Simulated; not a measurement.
# BF2+ (quintet): one geometry, many settings, part 2 of 2

Gaussian basis; the settings change from run to run. Earlier steps stand in the parts before.

**7. BCCD on ROHF/cc-pVDZ**

File in.yaml:

```yaml
crystal:
  periodic: [false, false, false]
  atoms:
    - {symbol: B, position_ang: [0.000000, -0.860948, 0.000000]}
    - {symbol: F, position_ang: [0.000000, 0.244960, -0.967951]}
    - {symbol: F, position_ang: [0.000000, 0.244960, 0.967951]}
basis:
  gaussian: {orbitals: cc-pVDZ}
total_charge: 1
magnetization: {spin_polarized: false, initial_magnetization: 4}
correlation: {method: bccd, electrons: valence}
output: {forces: true}
```

Started as:

```bash
$ dft run in.yaml --threads 1 --pin off --events-out ev --progress --plain --max-ram 2393MiB
```

The program printed:

```text
Functional definition: HF
  name "HF"
  cite "Fock, Z. Phys. 61, 126 (1930) doi:10.1007/BF01340294"
  parent pbe
  exchange = exact_x
  correlation = 0
391 factors; integrals over basis functions are off by at most 4.4e-4 eV
mean field evaluation 1: about -6057.8678 eV, gradient 1.4e1 eV
mean field evaluation 2: about -6058.0852 eV, gradient 1.4e1 eV
mean field evaluation 4: about -6059.4205 eV, gradient 1.5e0 eV
mean field evaluation 8: about -6059.4446 eV, gradient 8.7e-2 eV
mean field evaluation 16: about -6059.4449 eV, gradient 2.3e-3 eV
mean field evaluation 32: about -6063.7992 eV, gradient 2.1e-6 eV
mean field evaluation 64: about -6057.8678 eV, gradient 1.4e1 eV
mean field evaluation 96: about -6063.5284 eV, gradient 2.0e-5 eV
mean field evaluation 128: about -6063.4614 eV, gradient 7.5e-7 eV
mean field evaluation 160: about -6063.5335 eV, gradient 1.2e-1 eV
mean field evaluation 192: about -6063.7635 eV, gradient 1.6e-2 eV
mean field evaluation 224: about -6060.6087 eV, gradient 1.9e0 eV
mean field evaluation 256: about -6063.7712 eV, gradient 2.7e-1 eV
mean field evaluation 288: about -6063.4598 eV, gradient 1.2e-1 eV
mean field evaluation 320: about -6057.0750 eV, gradient 1.8e1 eV
mean field evaluation 352: about -6060.3592 eV, gradient 3.7e1 eV
mean field evaluation 384: about -6058.4548 eV, gradient 4.5e1 eV
mean field evaluation 416: about -6061.8988 eV, gradient 1.4e0 eV
mean field evaluation 448: about -6060.3326 eV, gradient 7.5e-2 eV
mean field evaluation 480: about -6063.5004 eV, gradient 6.6e-1 eV
mean field evaluation 512: about -6053.2552 eV, gradient 5.0e1 eV
mean field evaluation 544: about -6051.9349 eV, gradient 3.7e1 eV
mean field evaluation 576: about -6063.5284 eV, gradient 2.7e-2 eV
mean field evaluation 608: about -6060.3331 eV, gradient 3.4e-4 eV
mean field evaluation 640: about -6062.3562 eV, gradient 5.6e0 eV
mean field evaluation 672: about -6056.1851 eV, gradient 1.8e-1 eV
mean field evaluation 704: about -6063.4600 eV, gradient 7.5e-1 eV
mean field evaluation 736: about -6063.5282 eV, gradient 5.1e-2 eV
mean field evaluation 768: about -6063.5269 eV, gradient 1.4e-1 eV
mean field evaluation 800: about -6059.5132 eV, gradient 1.7e-4 eV
mean field -6063.79915378 eV, -222.8405087107 hartree, gradient 2.0e-6 eV, S^2 6.000000; 23 other end points of the search recorded, 0 dependent functions left out
mean field evaluation 832: about -6060.2566 eV, gradient 6.7e-1 eV
mean field evaluation 864: about -6063.9638 eV, gradient 1.2e0 eV
mean field evaluation 896: about -6064.0094 eV, gradient 2.8e-1 eV
mean field evaluation 928: about -6064.0397 eV, gradient 2.0e-4 eV
mean field evaluation 960: about -6064.0349 eV, gradient 5.6e-1 eV
mean field evaluation 992: about -6064.0331 eV, gradient 5.3e-1 eV
mean field evaluation 1024: about -6063.7975 eV, gradient 7.4e-1 eV
mean field evaluation 1056: about -6063.8037 eV, gradient 7.6e-1 eV
determinant -6063.79915378 eV, -222.8405087107 hartree, with singles and doubles -6073.29296171 eV, -223.1893997170 hartree
determinant -6063.76349146 eV, -222.8391981446 hartree, with singles and doubles -6073.25091181 eV, -223.1878544118 hartree
determinant -6063.52841943 eV, -222.8305594068 hartree, with singles and doubles -6072.88620213 eV, -223.1744515783 hartree
determinant -6063.46137715 eV, -222.8280956485 hartree, with singles and doubles -6072.75263828 eV, -223.1695431971 hartree
determinant -6061.74632597 eV, -222.7650686802 hartree, with singles and doubles -6071.27550029 eV, -223.1152593773 hartree
determinant -6060.33313540 eV, -222.7131348845 hartree, with singles and doubles -6069.80707182 eV, -223.0612956264 hartree
determinant -6059.44487272 eV, -222.6804918331 hartree, with singles and doubles -6072.75094561 eV, -223.1694809926 hartree
determinant -6063.79915378 eV, -222.8405087107 hartree, with singles and doubles -6073.31955129 eV, -223.1903768662 hartree
determinant -6063.76349146 eV, -222.8391981446 hartree, with singles and doubles -6073.28321685 eV, -223.1890415999 hartree
determinant -6063.52841943 eV, -222.8305594068 hartree, with singles and doubles -6072.88947937 eV, -223.1745720145 hartree
determinant -6063.46137715 eV, -222.8280956485 hartree, with singles and doubles -6072.75444250 eV, -223.1696095009 hartree
determinant -6059.44487272 eV, -222.6804918331 hartree, with singles and doubles -6072.79164588 eV, -223.1709767002 hartree
3 core orbitals not correlated: weight in the atoms' cores, before any rotation towards them, 1.000 or more for the frozen orbitals, at most 0.000 for the correlated occupied ones
reference -6063.79915378 eV, -222.8405087107 hartree; 10, 6 occupied and 29, 33 virtual orbitals, 391 factors
second order -8.53028985 eV of doubles, -0.17799301 eV of singles
cycle   1  -9.49077544 eV  change    3.0e-2 eV  update   1.5e-2
cycle   2  -9.49690496 eV  change   -6.1e-3 eV  update   3.6e-3
cycle   3  -9.49266190 eV  change    4.2e-3 eV  update   3.3e-3
cycle   4  -9.48966858 eV  change    3.0e-3 eV  update   2.0e-3
cycle   5  -9.48928332 eV  change    3.9e-4 eV  update   1.0e-3
cycle   6  -9.48904342 eV  change    2.4e-4 eV  update   6.3e-4
cycle   7  -9.48900781 eV  change    3.6e-5 eV  update   4.7e-4
cycle   8  -9.48891118 eV  change    9.7e-5 eV  update   3.7e-4
cycle   9  -9.48902742 eV  change   -1.2e-4 eV  update   1.9e-4
cycle  10  -9.48901005 eV  change    1.7e-5 eV  update   8.2e-5
cycle  11  -9.48902815 eV  change   -1.8e-5 eV  update   4.8e-5
cycle  12  -9.48900752 eV  change    2.1e-5 eV  update   3.2e-5
cycle  13  -9.48901152 eV  change   -4.0e-6 eV  update   2.2e-5
cycle  14  -9.48902407 eV  change   -1.3e-5 eV  update   1.5e-5
cycle  15  -9.48902904 eV  change   -5.0e-6 eV  update   8.3e-6
cycle  16  -9.48903142 eV  change   -2.4e-6 eV  update   5.2e-6
cycle  17  -9.48903113 eV  change    2.8e-7 eV  update   3.4e-6
cycle  18  -9.48903137 eV  change   -2.4e-7 eV  update   2.3e-6
cycle  19  -9.48903201 eV  change   -6.4e-7 eV  update   1.6e-6
cycle  20  -9.48903143 eV  change    5.8e-7 eV  update   9.8e-7
cycle  21  -9.48903175 eV  change   -3.2e-7 eV  update   5.9e-7
cycle  22  -9.48903166 eV  change    8.2e-8 eV  update   3.8e-7
cycle  23  -9.48903168 eV  change   -1.2e-8 eV  update   1.9e-7
cycle  24  -9.48903172 eV  change   -4.1e-8 eV  update   8.6e-8
cycle  25  -9.48903171 eV  change   8.1e-10 eV  update   4.6e-8
cycle  26  -9.48903171 eV  change    8.5e-9 eV  update   2.7e-8
the calculation of the forces begins
WARN: the results are in doubt because the forces break the atoms' symmetry
Total energy: -6073.28818549 eV, -223.1892241941 hartree
Atom 0 at     0.000000    -0.860948     0.000000 Å, force    -0.000000    -6.006031    -0.740638 eV/Å
Atom 1 at     0.000000     0.244960    -0.967951 Å, force     0.000000     2.579918    -3.945242 eV/Å
Atom 2 at     0.000000     0.244960     0.967951 Å, force     0.000000     3.426114     4.685880 eV/Å
Dipole moment:    -0.000000    -0.003411     0.037039 e Å
In doubt: the forces break the atoms' symmetry
```

It took 28 s on 1 thread of Arm Neoverse V1, shared host.

From the report: correlation -9.4890 eV; largest double amplitude 0.08. The program marks this result as in doubt; its last lines say why.

**8. BCCD on UHF/cc-pVDZ**

in.yaml: that of step 7 with these lines changed.

```diff
@@ -9,3 +9,3 @@
 total_charge: 1
-magnetization: {spin_polarized: false, initial_magnetization: 4}
+magnetization: {spin_polarized: true, initial_magnetization: 4}
 correlation: {method: bccd, electrons: valence}
```

The command is unchanged.

The program printed:

```text
Functional definition: HF
  name "HF"
  cite "Fock, Z. Phys. 61, 126 (1930) doi:10.1007/BF01340294"
  parent pbe
  exchange = exact_x
  correlation = 0
391 factors; integrals over basis functions are off by at most 4.4e-4 eV
mean field evaluation 1: about -6058.2111 eV, gradient 1.4e1 eV
mean field evaluation 2: about -6058.4734 eV, gradient 1.4e1 eV
mean field evaluation 4: about -6060.2063 eV, gradient 2.3e0 eV
mean field evaluation 8: about -6060.2772 eV, gradient 2.3e-1 eV
mean field evaluation 16: about -6060.2792 eV, gradient 1.1e-2 eV
mean field evaluation 32: about -6064.0397 eV, gradient 2.9e-2 eV
mean field evaluation 64: about -6061.0069 eV, gradient 4.6e0 eV
mean field evaluation 96: about -6063.7574 eV, gradient 2.8e-3 eV
mean field evaluation 128: about -6063.6744 eV, gradient 2.3e-2 eV
mean field evaluation 160: about -6063.7594 eV, gradient 1.6e-2 eV
mean field evaluation 192: about -6063.9904 eV, gradient 5.2e-1 eV
mean field evaluation 224: about -6064.0395 eV, gradient 9.2e-2 eV
mean field evaluation 256: about -6050.8622 eV, gradient 3.0e1 eV
mean field evaluation 288: about -6063.6735 eV, gradient 7.4e-1 eV
mean field evaluation 320: about -6058.1390 eV, gradient 1.5e1 eV
mean field evaluation 352: about -6053.8813 eV, gradient 2.3e1 eV
mean field evaluation 384: about -6062.1181 eV, gradient 1.3e0 eV
mean field evaluation 416: about -6063.5320 eV, gradient 1.4e0 eV
mean field evaluation 448: about -6054.9562 eV, gradient 2.7e1 eV
mean field evaluation 480: about -6063.7574 eV, gradient 1.3e-3 eV
mean field evaluation 512: about -6061.5132 eV, gradient 2.9e0 eV
mean field evaluation 544: about -6057.4845 eV, gradient 1.7e1 eV
mean field evaluation 576: about -6063.7574 eV, gradient 1.6e-3 eV
mean field evaluation 608: about -6058.9148 eV, gradient 4.1e-1 eV
mean field evaluation 640: about -6057.5026 eV, gradient 2.7e-1 eV
mean field evaluation 672: about -6056.4323 eV, gradient 6.9e-2 eV
mean field evaluation 704: about -6063.7546 eV, gradient 2.0e-1 eV
mean field evaluation 736: about -6063.7514 eV, gradient 4.3e-1 eV
mean field evaluation 768: about -6060.2736 eV, gradient 3.6e-1 eV
mean field -6064.03969344 eV, -222.8493483802 hartree, gradient 2.4e-6 eV, S^2 6.007389; 22 other end points of the search recorded, 0 dependent functions left out
determinant -6064.03969344 eV, -222.8493483802 hartree, with singles and doubles -6073.29849362 eV, -223.1896030109 hartree
determinant -6063.75744589 eV, -222.8389759740 hartree, with singles and doubles -6072.89021674 eV, -223.1745991122 hartree
determinant -6063.67776490 eV, -222.8360477518 hartree, with singles and doubles -6072.75602090 eV, -223.1696675060 hartree
determinant -6061.99189990 eV, -222.7740933556 hartree, with singles and doubles -6071.28181017 eV, -223.1154912612 hartree
determinant -6060.59763180 eV, -222.7228549480 hartree, with singles and doubles -6069.81184086 eV, -223.0614708852 hartree
determinant -6060.27924169 eV, -222.7111543273 hartree, with singles and doubles -6072.83165911 eV, -223.1724471592 hartree
determinant -6064.03969344 eV, -222.8493483802 hartree, with singles and doubles -6073.32297088 eV, -223.1905025335 hartree
determinant -6063.75744589 eV, -222.8389759740 hartree, with singles and doubles -6072.89329640 eV, -223.1747122877 hartree
determinant -6063.67776490 eV, -222.8360477518 hartree, with singles and doubles -6072.75780592 eV, -223.1697331044 hartree
determinant -6060.27924169 eV, -222.7111543273 hartree, with singles and doubles -6072.83429258 eV, -223.1725439372 hartree
3 core orbitals not correlated: weight in the atoms' cores, before any rotation towards them, 1.000 or more for the frozen orbitals, at most 0.000 for the correlated occupied ones
reference -6064.03969344 eV, -222.8493483802 hartree; 10, 6 occupied and 29, 33 virtual orbitals, 391 factors
second order -8.47050317 eV of doubles, -0.00000000 eV of singles
cycle   1  -9.25075955 eV  change    3.3e-2 eV  update   1.3e-2
cycle   2  -9.25662872 eV  change   -5.9e-3 eV  update   3.0e-3
cycle   3  -9.25362727 eV  change    3.0e-3 eV  update   2.9e-3
cycle   4  -9.25093602 eV  change    2.7e-3 eV  update   1.9e-3
cycle   5  -9.25069974 eV  change    2.4e-4 eV  update   9.9e-4
cycle   6  -9.25057249 eV  change    1.3e-4 eV  update   6.6e-4
cycle   7  -9.25065424 eV  change   -8.2e-5 eV  update   5.1e-4
cycle   8  -9.25060338 eV  change    5.1e-5 eV  update   3.7e-4
cycle   9  -9.25067976 eV  change   -7.6e-5 eV  update   1.6e-4
cycle  10  -9.25067625 eV  change    3.5e-6 eV  update   6.5e-5
cycle  11  -9.25070178 eV  change   -2.6e-5 eV  update   3.7e-5
cycle  12  -9.25068480 eV  change    1.7e-5 eV  update   2.4e-5
cycle  13  -9.25068623 eV  change   -1.4e-6 eV  update   1.6e-5
cycle  14  -9.25069622 eV  change   -1.0e-5 eV  update   1.0e-5
cycle  15  -9.25069735 eV  change   -1.1e-6 eV  update   5.3e-6
cycle  16  -9.25069865 eV  change   -1.3e-6 eV  update   3.3e-6
cycle  17  -9.25069774 eV  change    9.1e-7 eV  update   2.1e-6
cycle  18  -9.25069797 eV  change   -2.3e-7 eV  update   1.5e-6
cycle  19  -9.25069872 eV  change   -7.5e-7 eV  update   1.1e-6
cycle  20  -9.25069877 eV  change   -5.5e-8 eV  update   7.4e-7
cycle  21  -9.25069877 eV  change   -2.1e-9 eV  update   4.0e-7
cycle  22  -9.25069868 eV  change    9.6e-8 eV  update   2.4e-7
cycle  23  -9.25069867 eV  change    3.6e-9 eV  update   9.4e-8
cycle  24  -9.25069865 eV  change    2.9e-8 eV  update   4.7e-8
cycle  25  -9.25069871 eV  change   -5.9e-8 eV  update   3.0e-8
the calculation of the forces begins
WARN: the results are in doubt because the forces break the atoms' symmetry
Total energy: -6073.29039215 eV, -223.1893052873 hartree
Atom 0 at     0.000000    -0.860948     0.000000 Å, force    -0.000000    -6.005474     0.740425 eV/Å
Atom 1 at     0.000000     0.244960    -0.967951 Å, force    -0.000000     3.425714    -4.685847 eV/Å
Atom 2 at     0.000000     0.244960     0.967951 Å, force     0.000000     2.579761     3.945422 eV/Å
Dipole moment:    -0.000000    -0.003397    -0.037030 e Å
In doubt: the forces break the atoms' symmetry
```

Run time: 26 s. Hardware: 1 thread of Arm Neoverse V1, shared host.

From the report: ⟨S²⟩ of the determinant 6.007 (pure quintet: 6.00); correlation -9.2507 eV; largest double amplitude 0.08. Mind the lines of doubt at the end of the log.

**9. CISD/def2-mTZVP**

File in.yaml:

```yaml
crystal:
  periodic: [false, false, false]
  atoms:
    - {symbol: B, position_ang: [0.000000, -0.860948, 0.000000]}
    - {symbol: F, position_ang: [0.000000, 0.244960, -0.967951]}
    - {symbol: F, position_ang: [0.000000, 0.244960, 0.967951]}
basis:
  gaussian: {orbitals: def2-mTZVP}
total_charge: 1
magnetization: {spin_polarized: false, initial_magnetization: 4}
correlation: {active_space: {ras: {orbitals: [6, 4, 44], electrons: 16, max_holes: 2, max_particles: 2}, fixed_orbitals: true}}
output: {forces: true}
```

Launched as before.

The program printed:

```text
Functional definition: HF
  name "HF"
  cite "Fock, Z. Phys. 61, 126 (1930) doi:10.1007/BF01340294"
  parent pbe
  exchange = exact_x
  correlation = 0
473 factors; integrals over basis functions are off by at most 6.1e-4 eV
mean field evaluation 1: about -6060.2888 eV, gradient 1.7e1 eV
mean field evaluation 2: about -6060.2961 eV, gradient 1.7e1 eV
mean field evaluation 4: about -6061.7151 eV, gradient 1.7e0 eV
mean field evaluation 8: about -6061.7263 eV, gradient 8.0e-2 eV
mean field evaluation 16: about -6061.7264 eV, gradient 5.9e-3 eV
mean field evaluation 32: about -6060.2888 eV, gradient 1.7e1 eV
mean field evaluation 64: about -6062.7194 eV, gradient 2.6e-6 eV
mean field evaluation 96: about -6066.1408 eV, gradient 2.0e-4 eV
mean field evaluation 128: about -6066.1725 eV, gradient 2.2e-1 eV
mean field evaluation 160: about -6065.9245 eV, gradient 2.6e-2 eV
mean field evaluation 192: about -6062.2553 eV, gradient 2.3e0 eV
mean field evaluation 224: about -6066.1487 eV, gradient 2.7e-1 eV
mean field evaluation 256: about -6065.8349 eV, gradient 2.3e-4 eV
mean field evaluation 288: about -6065.8253 eV, gradient 9.7e-1 eV
mean field evaluation 320: about -6061.7264 eV, gradient 2.0e-6 eV
mean field -6066.17614736 eV, -222.9278616137 hartree, gradient 1.8e-6 eV, S^2 6.000000; 24 other end points of the search recorded, 0 dependent functions left out
reference -6066.17614736 eV, -222.9278616137 hartree; 13, 9 occupied and 44, 48 virtual orbitals, 473 factors
state -6075.14674256 eV, -223.2575249066 hartree
the calculation of the forces begins
WARN: the results are in doubt because the forces break the atoms' symmetry
Total energy: -6075.14674256 eV, -223.2575249066 hartree
Atom 0 at     0.000000    -0.860948     0.000000 Å, force     0.000000    -4.579325     0.661309 eV/Å
Atom 1 at     0.000000     0.244960    -0.967951 Å, force    -0.000000     2.667443    -4.079823 eV/Å
Atom 2 at     0.000000     0.244960     0.967951 Å, force     0.000000     1.911882     3.418514 eV/Å
Dipole moment:     0.000000     0.002189    -0.034587 e Å
In doubt: the forces break the atoms' symmetry
```

Run time: 1.9 min. Hardware: 1 thread of Arm Neoverse V1, shared host; peak memory 0.44 GiB.

From the report: 935,457 determinants. The program marks this result as in doubt; its last lines say why.

**10. The runs in one table**

 † marks a result that the program doubts.

```csv
level,correlated,functions,energy (eV),time
CISDT/STO-3G,outside noble gas,15,-5985.4345,0.78 s
MP2 on ROHF/6-31G*,outside noble gas,45,-6071.4439,0.24 s
CCSD(T) on UHF/cc-pVDZ †,outside noble gas,42,-6073.4980,29 s
BCCD on UHF/cc-pVDZ,outside noble gas,42,-6073.2900,29 s
"CASCI(4,6)/6-31G",,27,-6062.4631,0.84 s
BCCD on ROHF/cc-pVDZ †,valence,42,-6073.2882,28 s
BCCD on UHF/cc-pVDZ †,valence,42,-6073.2904,26 s
CISD/def2-mTZVP †,outside noble gas,57,-6075.1467,1.9 min
```

**11. Results**

This closing draws on all 2 parts.

| quantity | value |
| --- | --- |
| runs | 8 |
| quickest | MP2 on ROHF/6-31G*, 0.24 s |
| slowest | CISD/def2-mTZVP †, 1.9 min |

In words: Total energies in different bases, with other cores or another treatment of relativity can't be set against each other. CISD/def2-mTZVP † took 481 times as long as MP2 on ROHF/6-31G*; the jobs differ in more than the method.
